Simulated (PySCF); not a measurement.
CF4, triplet, at the geometry of the source list (a higher spin typed on purpose: for a closed-shell molecule this is an excited state); PySCF with M062X/6-31G*.

Here is a job for PySCF.
```python
from pyscf import gto, scf, dft, solvent

mol = gto.M(
    atom='''
F    -0.02780000   -1.04550000   -0.79590000
C    -0.00040000   -0.00000000    0.00050000
F    -0.16660000    1.09520000   -0.70750000
F    -0.96430000   -0.10000000    0.88620000
F     1.15920000    0.05030000    0.61680000
''',
    basis='6-31g*',
    spin=2,
    verbose=4,
)

mf = dft.UKS(mol)
mf.xc = 'm062x'
mf.kernel()
mf.analyze()
```

It wrote (shortened):

```
PySCF version 2.14.0

[INPUT] verbose = 4
[INPUT] num. atoms = 5
[INPUT] num. electrons = 42
[INPUT] charge = 0
[INPUT] spin (= nelec alpha-beta = 2S) = 2
[INPUT] symmetry False subgroup None
[INPUT] Mole.unit = angstrom
[INPUT] Symbol           X                Y                Z      unit          X                Y                Z       unit  Magmom
[...]
nuclear repulsion = 206.834020761761
number of shells = 30
number of NR pGTOs = 135
number of NR cGTOs = 70
basis = 6-31g*
ecp = {}

******** <class 'pyscf.dft.uks.UKS'> ********
method = UKS
initial guess = minao
damping factor = 0
level_shift factor = 0
DIIS = <class 'pyscf.scf.diis.CDIIS'>
diis_start_cycle = 1
diis_space = 8
diis_damp = 0
SCF conv_tol = 1e-09
SCF conv_tol_grad = None
SCF max_cycles = 50
direct_scf = True
direct_scf_tol = 1e-13
number electrons alpha = 22  beta = 20
XC library pyscf.dft.libxc version 7.1.2
    S. Lehtola, C. Steigemann, M. J. T. Oliveira, and M. A. L. Marques,  SoftwareX 7, 1–5 (2018)
XC functionals = m062x
    Y. Zhao and D. G. Truhlar,  Theor. Chem. Acc. 120, 215 (2008)
    Y. Zhao and D. G. Truhlar,  Theor. Chem. Acc. 120, 215 (2008)
radial grids:
    Treutler-Ahlrichs [JCP 102, 346 (1995); DOI:10.1063/1.469408] (M4) radial grids

becke partition: Becke, JCP 88, 2547 (1988); DOI:10.1063/1.454033
pruning grids: <function nwchem_prune>
grids dens level: 3
symmetrized grids: False
atomic radii adjust function: <function treutler_atomic_radii_adjust>
small_rho_cutoff = 0
Set gradient conv threshold to 3.16228e-05
tot grids = 71168
init E= -438.181376611378

cycle= 1 E= -436.639576356587  delta_E= 1.54  |g|= 0.529  |ddm|= 6.66

cycle= 2 E= -436.619955565336  delta_E= 0.0196  |g|= 0.623  |ddm|= 1.57

cycle= 3 E= -436.739916247296  delta_E= -0.12  |g|= 0.13  |ddm|= 0.783

cycle= 4 E= -436.745983934921  delta_E= -0.00607  |g|= 0.0341  |ddm|= 0.345

cycle= 5 E= -436.747895911468  delta_E= -0.00191  |g|= 0.0322  |ddm|= 0.279

cycle= 6 E= -436.749160010666  delta_E= -0.00126  |g|= 0.0194  |ddm|= 0.181

cycle= 7 E= -436.75029339935  delta_E= -0.00113  |g|= 0.0204  |ddm|= 0.178

cycle= 8 E= -436.748579686278  delta_E= 0.00171  |g|= 0.0194  |ddm|= 0.265

cycle= 9 E= -436.744940838128  delta_E= 0.00364  |g|= 0.0161  |ddm|= 0.667

cycle= 10 E= -436.74328659036  delta_E= 0.00165  |g|= 0.0134  |ddm|= 0.518

cycle= 11 E= -436.74355022632  delta_E= -0.000264  |g|= 0.0116  |ddm|= 0.178

cycle= 12 E= -436.744098508393  delta_E= -0.000548  |g|= 0.0117  |ddm|= 0.244

cycle= 13 E= -436.74477987439  delta_E= -0.000681  |g|= 0.0128  |ddm|= 0.192

cycle= 14 E= -436.743281712004  delta_E= 0.0015  |g|= 0.01  |ddm|= 0.425

cycle= 15 E= -436.742159454326  delta_E= 0.00112  |g|= 0.00906  |ddm|= 0.44

cycle= 16 E= -436.742479227172  delta_E= -0.00032  |g|= 0.00843  |ddm|= 0.157

cycle= 17 E= -436.742302340073  delta_E= 0.000177  |g|= 0.00695  |ddm|= 0.284

cycle= 18 E= -436.742613420407  delta_E= -0.000311  |g|= 0.00576  |ddm|= 0.165

cycle= 19 E= -436.742578676888  delta_E= 3.47e-05  |g|= 0.00633  |ddm|= 0.0411

cycle= 20 E= -436.742225222555  delta_E= 0.000353  |g|= 0.00477  |ddm|= 0.228

cycle= 21 E= -436.742166033487  delta_E= 5.92e-05  |g|= 0.00645  |ddm|= 0.12

cycle= 22 E= -436.742131382853  delta_E= 3.47e-05  |g|= 0.00389  |ddm|= 0.0835

cycle= 23 E= -436.742238026723  delta_E= -0.000107  |g|= 0.00351  |ddm|= 0.0767

cycle= 24 E= -436.742440251505  delta_E= -0.000202  |g|= 0.00323  |ddm|= 0.0474

cycle= 25 E= -436.742533767551  delta_E= -9.35e-05  |g|= 0.00337  |ddm|= 0.0407

cycle= 26 E= -436.742696358558  delta_E= -0.000163  |g|= 0.00354  |ddm|= 0.0703

cycle= 27 E= -436.742678142685  delta_E= 1.82e-05  |g|= 0.00518  |ddm|= 0.0376

cycle= 28 E= -436.7427095945  delta_E= -3.15e-05  |g|= 0.00515  |ddm|= 0.0481

cycle= 29 E= -436.742650965071  delta_E= 5.86e-05  |g|= 0.00405  |ddm|= 0.0779

cycle= 30 E= -436.742592095745  delta_E= 5.89e-05  |g|= 0.00303  |ddm|= 0.0418

cycle= 31 E= -436.742626915791  delta_E= -3.48e-05  |g|= 0.00357  |ddm|= 0.032

cycle= 32 E= -436.742723300662  delta_E= -9.64e-05  |g|= 0.00316  |ddm|= 0.132

cycle= 33 E= -436.742787282914  delta_E= -6.4e-05  |g|= 0.00291  |ddm|= 0.0889

cycle= 34 E= -436.7427907735  delta_E= -3.49e-06  |g|= 0.00288  |ddm|= 0.0342

cycle= 35 E= -436.742807231919  delta_E= -1.65e-05  |g|= 0.00285  |ddm|= 0.0595

cycle= 36 E= -436.742827795779  delta_E= -2.06e-05  |g|= 0.00307  |ddm|= 0.105

cycle= 37 E= -436.742826077063  delta_E= 1.72e-06  |g|= 0.00246  |ddm|= 0.0922

cycle= 38 E= -436.742826319939  delta_E= -2.43e-07  |g|= 0.00198  |ddm|= 0.0303

cycle= 39 E= -436.742821677264  delta_E= 4.64e-06  |g|= 0.00332  |ddm|= 0.0467

cycle= 40 E= -436.742803393361  delta_E= 1.83e-05  |g|= 0.00394  |ddm|= 0.0359

cycle= 41 E= -436.742793256181  delta_E= 1.01e-05  |g|= 0.00225  |ddm|= 0.0754

cycle= 42 E= -436.742784778965  delta_E= 8.48e-06  |g|= 0.00148  |ddm|= 0.0386

cycle= 43 E= -436.742785322019  delta_E= -5.43e-07  |g|= 0.0015  |ddm|= 0.0381

cycle= 44 E= -436.742795109245  delta_E= -9.79e-06  |g|= 0.000791  |ddm|= 0.016

cycle= 45 E= -436.742799961293  delta_E= -4.85e-06  |g|= 0.00061  |ddm|= 0.0211

cycle= 46 E= -436.742808853321  delta_E= -8.89e-06  |g|= 0.0008  |ddm|= 0.0262

cycle= 47 E= -436.742812087397  delta_E= -3.23e-06  |g|= 0.000431  |ddm|= 0.0259

cycle= 48 E= -436.742813444453  delta_E= -1.36e-06  |g|= 0.000431  |ddm|= 0.00856

cycle= 49 E= -436.742814051775  delta_E= -6.07e-07  |g|= 0.000438  |ddm|= 0.00485

cycle= 50 E= -436.742814064792  delta_E= -1.3e-08  |g|= 0.000441  |ddm|= 0.000824
SCF not converged.
SCF energy = -436.742814064792 after 50 cycles  <S^2> = 2.0079269  2S+1 = 3.00528
**** SCF Summaries ****
Total Energy =                        -436.742814064792242
Nuclear Repulsion Energy =             206.834020761761280
One-electron Energy =                -1018.303295667906809
Two-electron Energy =                  374.726460841353287
Two-electron Coulomb Energy =          421.858160003347791
DFT Exchange-Correlation Energy =      -47.131699161994533
**** MO energy ****
                             alpha | beta                alpha | beta
[...]
To work with the spin densities directly, `use mulliken_meta_spin()` only printing them here.

 ** Mulliken spin pop alpha/beta on meta-lowdin orthogonal AOs **
 ** Mulliken Spin Density (per AO)  **
spin_pop of  0 F 1s       -0.00000
spin_pop of  0 F 2s        0.02703
spin_pop of  0 F 3s        0.00002
spin_pop of  0 F 2px       0.25258
spin_pop of  0 F 2py       0.04385
spin_pop of  0 F 2pz       0.02610
spin_pop of  0 F 3px      -0.00019
spin_pop of  0 F 3py       0.00182
spin_pop of  0 F 3pz       0.00108
spin_pop of  0 F 3dxy      0.00003
spin_pop of  0 F 3dyz      0.00013
spin_pop of  0 F 3dz^2     0.00007
spin_pop of  0 F 3dxz     -0.00007
spin_pop of  0 F 3dx2-y2    0.00006
spin_pop of  1 C 1s        0.00001
spin_pop of  1 C 2s        0.60082
spin_pop of  1 C 3s        0.04826
spin_pop of  1 C 2px      -0.02601
spin_pop of  1 C 2py      -0.02615
spin_pop of  1 C 2pz      -0.01557
spin_pop of  1 C 3px      -0.00110
spin_pop of  1 C 3py      -0.00113
spin_pop of  1 C 3pz       0.00004
spin_pop of  1 C 3dxy     -0.00077
spin_pop of  1 C 3dyz     -0.00026
spin_pop of  1 C 3dz^2     0.00004
spin_pop of  1 C 3dxz     -0.00023
spin_pop of  1 C 3dx2-y2    0.00010
spin_pop of  2 F 1s       -0.00000
spin_pop of  2 F 2s        0.02716
spin_pop of  2 F 3s        0.00002
spin_pop of  2 F 2px       0.25017
spin_pop of  2 F 2py       0.04951
spin_pop of  2 F 2pz       0.02063
spin_pop of  2 F 3px      -0.00015
spin_pop of  2 F 3py       0.00200
spin_pop of  2 F 3pz       0.00086
spin_pop of  2 F 3dxy      0.00004
spin_pop of  2 F 3dyz      0.00012
spin_pop of  2 F 3dz^2     0.00006
spin_pop of  2 F 3dxz     -0.00006
spin_pop of  2 F 3dx2-y2    0.00006
spin_pop of  3 F 1s       -0.00000
spin_pop of  3 F 2s        0.02847
spin_pop of  3 F 3s        0.00003
spin_pop of  3 F 2px       0.03915
spin_pop of  3 F 2py       0.26496
spin_pop of  3 F 2pz       0.02983
spin_pop of  3 F 3px       0.00163
spin_pop of  3 F 3py      -0.00016
spin_pop of  3 F 3pz       0.00142
spin_pop of  3 F 3dxy      0.00003
spin_pop of  3 F 3dyz     -0.00007
spin_pop of  3 F 3dz^2     0.00009
spin_pop of  3 F 3dxz      0.00014
spin_pop of  3 F 3dx2-y2    0.00005
spin_pop of  4 F 1s       -0.00000
spin_pop of  4 F 2s        0.02728
spin_pop of  4 F 3s        0.00002
spin_pop of  4 F 2px       0.05555
spin_pop of  4 F 2py       0.25561
spin_pop of  4 F 2pz       0.01205
spin_pop of  4 F 3px       0.00224
spin_pop of  4 F 3py      -0.00019
spin_pop of  4 F 3pz       0.00069
spin_pop of  4 F 3dxy      0.00003
spin_pop of  4 F 3dyz     -0.00007
spin_pop of  4 F 3dz^2     0.00005
spin_pop of  4 F 3dxz      0.00013
spin_pop of  4 F 3dx2-y2    0.00008
 ** Mulliken Spin Density (per atom)  **
spin density of  0 F =      0.35250
spin density of  1 C =      0.57804
spin density of  2 F =      0.35042
spin density of  3 F =      0.36556
spin density of  4 F =      0.35347
 ** Mulliken pop alpha/beta on meta-lowdin orthogonal AOs **
 ** Mulliken pop       alpha | beta **
In total            22.00000 | 20.00000
 ** Mulliken atomic charges   ( Nelec_alpha | Nelec_beta ) **
charge of  0F =     -0.12994  (     4.74122      4.38872 )
charge of  1C =      0.51652  (     3.03076      2.45272 )
charge of  2F =     -0.13193  (     4.74117      4.39075 )
charge of  3F =     -0.12473  (     4.74515      4.37958 )
charge of  4F =     -0.12993  (     4.74170      4.38823 )
Dipole moment(X, Y, Z, Debye):  0.00085, -0.01157,  0.00414
```

Convergence was not reached.
